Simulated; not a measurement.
AlSb (zinc blende, space group No. 216), PBEsol (plane waves, PAW), all energies at zero smearing, with the estimated change up to a 700 eV cutoff added, with one set of potentials and settings (totals compare only within such a set). Cell of 2 atoms (1 Sb, 1 Al): -6932.873 eV.

| element | reference phase | E (eV/atom) |
|---|---|---|
| Sb | R-3m, 2 atoms in the cell | -6408.0873 |
| Al | Fm-3m, 1 atoms in the cell | -524.5507 |

Formation energy per atom, worked out: (-6932.873 − 1×(-6408.0873) − 1×(-524.5507))/2 = -0.118 eV/atom (-11 kJ per mol of atoms), at 0 K, without zero-point energy or fitted corrections.

Measured, for comparison: ΔH_f (eV/atom) -0.26 [room temperature; 298 K; as given in Amanda Wang, Ryan Kingsbury, Matthew McDermott et al., Scientific Reports (2021), doi:10.1038/s41598-021-94550-5] against -0.12. The calculation is for a static lattice.

Space group F-43m (zinc blende). Symmetry was held in the PBEsol relaxation. The references are the lowest solids computed at this level, not always the standard phases. Spin–orbit coupling is left out wherever it is not named.

Potentials: the later of the program's two PAW sets.
